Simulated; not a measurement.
# The phosphorus atom (quartet): density functionals in def2-QZVPP, part 2 of 2

Gaussian basis; def2-QZVPP, all electrons in the functionals, frozen cores in the correlation of double hybrids and RPA.

### 11 r2SCAN0 (unrestricted)

in.yaml

```yaml
crystal:
  periodic: [false, false, false]
  atoms:
    - {symbol: P, position_ang: [0.000000, 0.000000, 0.000000]}
basis:
  gaussian: {orbitals: "def2-QZVPP.json"}
magnetization: {spin_polarized: true, initial_magnetization: 3}
hamiltonian: {xc: {name: r2SCAN0}}
```

Run with:

```console
$ dft run in.yaml --threads 1 --pin off --events-out ev --progress --plain --max-ram 2611MiB
```

The log of the run (excerpt; [...] marks lines left out):

```text
Functional definition: r2SCAN0
  name "r2SCAN0"
  cite "Bursch, Neugebauer, Ehlert & Grimme, J. Chem. Phys. 156, 134105 (2022) doi:10.1063/5.0086040"
  cite "Furness, Kaplan, Ning, Perdew & Sun, J. Phys. Chem. Lett. 11, 8208 (2020) doi:10.1021/acs.jpclett.0c02405"
  cite "Furness, Kaplan, Ning, Perdew & Sun, J. Phys. Chem. Lett. 11, 9248 (2020) doi:10.1021/acs.jpclett.0c03077"
  parent r2scan
[...]
374 factors; their error is unknown
[...]
mean field -9285.81301955 eV, -341.2473343184 hartree, gradient 2.1e-5 eV, S^2 3.750364; 0 other end points of the search recorded, 0 dependent functions left out
reference -9285.81302769 eV, -341.2473346176 hartree; 9, 6 occupied and 61, 64 virtual orbitals, 374 factors
Total energy: -9285.81302769 eV, -341.2473346176 hartree
```

It took 1.6 s on 1 thread of Intel Xeon, shared host.

From the report: ⟨S²⟩ of the determinant 3.750 (pure quartet: 3.75).

### 12 BHLYP (unrestricted)

in.yaml, as its differences from that of step 11:

```diff
@@ -7,2 +7,2 @@
 magnetization: {spin_polarized: true, initial_magnetization: 3}
-hamiltonian: {xc: {name: r2SCAN0}}
+hamiltonian: {xc: {name: BHLYP}}
```

Same command.

The log of the run:

```text
Functional definition: BHLYP
  name "BHLYP"
  cite "Becke, J. Chem. Phys. 98, 1372 (1993) doi:10.1063/1.464304"
  cite "Becke, Phys. Rev. A 38, 3098 (1988) doi:10.1103/PhysRevA.38.3098"
  cite "Lee, Yang & Parr, Phys. Rev. B 37, 785 (1988) doi:10.1103/PhysRevB.37.785"
  parameter a = 0.5
  exchange = (1 - a)*b88_x + a*exact_x
  correlation = lyp_c
402 factors; their error is unknown
mean field evaluation 1: about -9286.5805 eV, gradient 3.4e0 eV
mean field evaluation 2: about -9286.6263 eV, gradient 1.4e0 eV
mean field evaluation 4: about -9286.6301 eV, gradient 3.6e-2 eV
mean field evaluation 8: about -9286.6640 eV, gradient 1.8e-3 eV
mean field -9286.66399701 eV, -341.2786071631 hartree, gradient 3.9e-6 eV, S^2 3.750625; 0 other end points of the search recorded, 0 dependent functions left out
reference -9286.66410478 eV, -341.2786111238 hartree; 9, 6 occupied and 61, 64 virtual orbitals, 402 factors
Total energy: -9286.66410478 eV, -341.2786111238 hartree
```

It took 0.64 s on 1 thread of Intel Xeon, shared host.

From the report: ⟨S²⟩ of the determinant 3.751 (pure quartet: 3.75).

### 13 CAM-B3LYP (unrestricted)

in.yaml, as its differences from that of step 12:

```diff
@@ -7,2 +7,2 @@
 magnetization: {spin_polarized: true, initial_magnetization: 3}
-hamiltonian: {xc: {name: BHLYP}}
+hamiltonian: {xc: {name: CAM-B3LYP}}
```

Same command.

The log of the run (excerpt; [...] marks lines left out):

```text
Functional definition: CAM-B3LYP
  name "CAM-B3LYP"
  cite "Yanai, Tew & Handy, Chem. Phys. Lett. 393, 51 (2004) doi:10.1016/j.cplett.2004.06.011"
  cite "Iikura, Tsuneda, Yanai & Hirao, J. Chem. Phys. 115, 3540 (2001) doi:10.1063/1.1383587"
  cite "Becke, Phys. Rev. A 38, 3098 (1988) doi:10.1103/PhysRevA.38.3098"
  cite "Lee, Yang & Parr, Phys. Rev. B 37, 785 (1988) doi:10.1103/PhysRevB.37.785"
  cite "Vosko, Wilk & Nusair, Can. J. Phys. 58, 1200 (1980) doi:10.1139/p80-159"
[...]
  # Exact exchange under (alpha + beta erf(omega r))/r, Becke's under what is left of 1/r.
[...]
362 factors; their error is unknown
66 factors; integrals over basis functions are off by at most 1.8e-4 eV
[...]
mean field -9286.76740067 eV, -341.2824071778 hartree, gradient 2.7e-6 eV, S^2 3.750326; 0 other end points of the search recorded, 0 dependent functions left out
reference -9286.76747678 eV, -341.2824099747 hartree; 9, 6 occupied and 61, 64 virtual orbitals, 362 factors
Total energy: -9286.76747678 eV, -341.2824099747 hartree
```

Wall time 1.1 s (1 thread of Intel Xeon, shared host).

From the report: ⟨S²⟩ of the determinant 3.750 (pure quartet: 3.75).

### 14 wB97X-V (unrestricted)

in.yaml, as its differences from that of step 13:

```diff
@@ -7,2 +7,2 @@
 magnetization: {spin_polarized: true, initial_magnetization: 3}
-hamiltonian: {xc: {name: CAM-B3LYP}}
+hamiltonian: {xc: {name: wB97X-V}}
```

The command is unchanged.

The log of the run (excerpt; [...] marks lines left out):

```text
Functional definition: wB97X-V
  name "wB97X-V"
  cite "Mardirossian & Head-Gordon, Phys. Chem. Chem. Phys. 16, 9904 (2014) doi:10.1039/C3CP54374A"
  cite "Becke, J. Chem. Phys. 107, 8554 (1997) doi:10.1063/1.475007"
  cite "Vydrov & Van Voorhis, J. Chem. Phys. 133, 244103 (2010) doi:10.1063/1.3521275"
[...]
      + integral(e_c_pw_opposite_spin*poly(b97_u_opposite, cos0, cos1)) + vv10(b, c)
362 factors; their error is unknown
63 factors; integrals over basis functions are off by at most 1.3e-4 eV
[...]
mean field -9284.83567687 eV, -341.2114176373 hartree, gradient 9.0e-6 eV, S^2 3.750301; 0 other end points of the search recorded, 0 dependent functions left out
reference -9284.83567854 eV, -341.2114176988 hartree; 9, 6 occupied and 61, 64 virtual orbitals, 362 factors
Total energy: -9284.83567854 eV, -341.2114176988 hartree
```

Wall time 1.9 s (1 thread of Intel Xeon, shared host).

From the report: ⟨S²⟩ of the determinant 3.750 (pure quartet: 3.75).

### 15 wB97M-V (unrestricted)

in.yaml, as its differences from that of step 14:

```diff
@@ -7,2 +7,3 @@
 magnetization: {spin_polarized: true, initial_magnetization: 3}
-hamiltonian: {xc: {name: wB97X-V}}
+hamiltonian: {xc: {name: wB97M-V}}
+output: {orbitals: {seedname: orbitals}}
```

Launched as before.

The log of the run (excerpt; [...] marks lines left out):

```text
Functional definition: wB97M-V
  name "wB97M-V"
  cite "Mardirossian & Head-Gordon, J. Chem. Phys. 144, 214110 (2016) doi:10.1063/1.4952647"
  cite "Becke, J. Chem. Phys. 107, 8554 (1997) doi:10.1063/1.475007"
  cite "Vydrov & Van Voorhis, J. Chem. Phys. 133, 244103 (2010) doi:10.1063/1.3521275"
  # Of w^i u^j: cxij and so on, Table III.
[...]
  gx(w, u) = 1 - cx + cx01*u + cx10*w
  gss(w, u) = css00 + css04*u^4 + css10*w + css20*w^2 + css43*w^4*u^3
  gos(w, u) = cos00 + cos10*w + (cos20 + cos21*u)*w^2 + (cos60 + cos61*u)*w^6
[...]
      + integral(e_c_pw_mod_opposite_spin*gos(b97_w_opposite, b97_u_opposite)) + vv10(b, c)
342 factors; their error is unknown
63 factors; integrals over basis functions are off by at most 1.3e-4 eV
[...]
mean field -9285.92697301 eV, -341.2515220308 hartree, gradient 1.0e-5 eV, S^2 3.750128; 0 other end points of the search recorded, 0 dependent functions left out
reference -9285.92699813 eV, -341.2515229539 hartree; 9, 6 occupied and 61, 64 virtual orbitals, 342 factors
Total energy: -9285.92699813 eV, -341.2515229539 hartree
```

Wall time 1.8 s (1 thread of Intel Xeon, shared host).

From the report: ⟨S²⟩ of the determinant 3.750 (pure quartet: 3.75).

### 16 HSE06 (unrestricted)

in.yaml, as its differences from that of step 15:

```diff
@@ -7,3 +7,2 @@
 magnetization: {spin_polarized: true, initial_magnetization: 3}
-hamiltonian: {xc: {name: wB97M-V}}
-output: {orbitals: {seedname: orbitals}}
+hamiltonian: {xc: {name: HSE06}}
```

The command is unchanged.

The log of the run (excerpt; [...] marks lines left out):

```text
Functional definition: HSE06
  name "HSE06"
  cite "Heyd, Scuseria & Ernzerhof, J. Chem. Phys. 118, 8207 (2003) doi:10.1063/1.1564060"
  cite "Krukau, Vydrov, Izmaylov & Scuseria, J. Chem. Phys. 125, 224106 (2006) doi:10.1063/1.2404663"
  cite "Heyd & Scuseria, J. Chem. Phys. 120, 7274 (2004) doi:10.1063/1.1668634"
  cite "Ernzerhof & Perdew, J. Chem. Phys. 109, 3313 (1998) doi:10.1063/1.476928"
  cite "Perdew, Burke & Ernzerhof, Phys. Rev. Lett. 77, 3865 (1996) doi:10.1103/PhysRevLett.77.3865"
  parent pbe
[...]
  # The whole range is PBE's own exchange, as in plane waves. The composition of these papers is wPBEh.
[...]
374 factors; their error is unknown
19 factors; integrals over basis functions are off by at most 9.0e-5 eV
[...]
mean field -9282.85454492 eV, -341.1386123812 hartree, gradient 1.6e-5 eV, S^2 3.750385; 0 other end points of the search recorded, 0 dependent functions left out
reference -9282.85457577 eV, -341.1386135146 hartree; 9, 6 occupied and 61, 64 virtual orbitals, 374 factors
Total energy: -9282.85457577 eV, -341.1386135146 hartree
```

Run time: 1.5 s. Hardware: 1 thread of Intel Xeon, shared host.

From the report: ⟨S²⟩ of the determinant 3.750 (pure quartet: 3.75).

### 17 B2PLYP (unrestricted)

in.yaml, as its differences from that of step 16:

```diff
@@ -7,2 +7,3 @@
 magnetization: {spin_polarized: true, initial_magnetization: 3}
-hamiltonian: {xc: {name: HSE06}}
+hamiltonian: {xc: {name: B2PLYP}}
+correlation: {electrons: outside_noble_gas}
```

The command is unchanged.

The log of the run (excerpt; [...] marks lines left out):

```text
Functional definition: B2PLYP
  name "B2PLYP"
  cite "Grimme, J. Chem. Phys. 124, 034108 (2006) doi:10.1063/1.2148954"
  cite "Becke, Phys. Rev. A 38, 3098 (1988) doi:10.1103/PhysRevA.38.3098"
  cite "Lee, Yang & Parr, Phys. Rev. B 37, 785 (1988) doi:10.1103/PhysRevB.37.785"
[...]
411 factors; integrals over basis functions are off by at most 1.2e-4 eV
[...]
mean field -9282.50378380 eV, -341.1257221476 hartree, gradient 1.9e-6 eV, S^2 3.750608; 0 other end points of the search recorded, 0 dependent functions left out
5 core orbitals not correlated: weight in the atoms' cores, before any rotation towards them, 1.000 or more for the frozen orbitals, at most 0.000 for the correlated occupied ones
reference -9282.50388498 eV, -341.1257258658 hartree; 4, 1 occupied and 61, 64 virtual orbitals, 411 factors
second order -3.00902293 eV of doubles, -0.00000000 eV of singles
Total energy: -9283.31632117 eV, -341.1555823451 hartree
```

Wall time 1.1 s (1 thread of Intel Xeon, shared host).

From the report: ⟨S²⟩ of the determinant 3.751 (pure quartet: 3.75).

### 18 PBE-QIDH (unrestricted)

in.yaml, as its differences from that of step 17:

```diff
@@ -7,3 +7,3 @@
 magnetization: {spin_polarized: true, initial_magnetization: 3}
-hamiltonian: {xc: {name: B2PLYP}}
+hamiltonian: {xc: {name: PBE-QIDH}}
 correlation: {electrons: outside_noble_gas}
```

The command is unchanged.

The log of the run (excerpt; [...] marks lines left out):

```text
Functional definition: PBE-QIDH
  name "PBE-QIDH"
  cite "Brémond, Sancho-García, Pérez-Jiménez & Adamo, J. Chem. Phys. 141, 031101 (2014) doi:10.1063/1.4890314"
  cite "Perdew, Burke & Ernzerhof, Phys. Rev. Lett. 77, 3865 (1996) doi:10.1103/PhysRevLett.77.3865"
[...]
411 factors; integrals over basis functions are off by at most 1.2e-4 eV
[...]
mean field -9279.84362305 eV, -341.0279630430 hartree, gradient 2.3e-6 eV, S^2 3.750393; 0 other end points of the search recorded, 0 dependent functions left out
5 core orbitals not correlated: weight in the atoms' cores, before any rotation towards them, 1.000 or more for the frozen orbitals, at most 0.000 for the correlated occupied ones
reference -9279.84363245 eV, -341.0279633885 hartree; 4, 1 occupied and 61, 64 virtual orbitals, 411 factors
second order -2.78050535 eV of doubles, -0.00000000 eV of singles
Total energy: -9280.77046757 eV, -341.0620239509 hartree
```

Wall time 1 s (1 thread of Intel Xeon, shared host).

From the report: ⟨S²⟩ of the determinant 3.750 (pure quartet: 3.75).

### 19 Side by side

```csv
functional,energy (eV),⟨S²⟩,time
SPW92,-9251.8532,3.751,0.49 s
PBE,-9282.2110,3.750,0.66 s
BLYP,-9286.6262,3.751,0.65 s
revPBE,-9284.8600,3.751,0.66 s
r2SCAN,-9285.8510,3.750,1.4 s
B97M-V,-9283.9539,3.753,1.6 s
PBE0,-9283.0443,3.750,1.1 s
B3LYP,-9287.0390,3.751,0.72 s
r2SCANh,-9285.8341,3.750,1.5 s
r2SCAN0,-9285.8130,3.750,1.6 s
BHLYP,-9286.6641,3.751,0.64 s
CAM-B3LYP,-9286.7675,3.750,1.1 s
wB97X-V,-9284.8357,3.750,1.9 s
wB97M-V,-9285.9270,3.750,1.8 s
HSE06,-9282.8546,3.750,1.5 s
B2PLYP,-9283.3163,3.751,1.1 s
PBE-QIDH,-9280.7705,3.750,1 s
```

Orbital levels of the runs that wrote orbitals: PBE HOMO -6.28, LUMO -3.72 eV; PBE0 HOMO -7.52, LUMO -2.64 eV; wB97M-V HOMO -9.41, LUMO -0.90 eV.

### 20 Results

What follows sums up all 2 parts.

```
                quantity                        value
spread of total energies                      35.2 eV
       quickest, slowest  SPW92 0.49 s, wB97X-V 1.9 s
```

**Reading.** Total energies of different functionals can't be ranked; only differences within one functional count. These atomic energies are the zero for atomisation energies at the same level.
